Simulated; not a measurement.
Problem. MgS (rock salt, Fm-3m) is relaxed with PBE in a plane-wave PAW code. What lattice parameters of the conventional cell result?

Solution. a = 5.230 Å.

Problem. Is it a metal or does it have a gap at this level?

Solution. A gap of 2.76 eV, indirect.

Measured, for comparison: a (Å) 5.188 [static lattice; 0 K; as given in Tamar Goldzak, Xiao Wang, Hong-Zhou Ye et al., The Journal of Chemical Physics (2022), arXiv:2208.04865] against 5.230. The calculation is for a static lattice.

The PBE relaxation kept the symmetry of its start.

Potentials: the later of the program's two PAW sets.
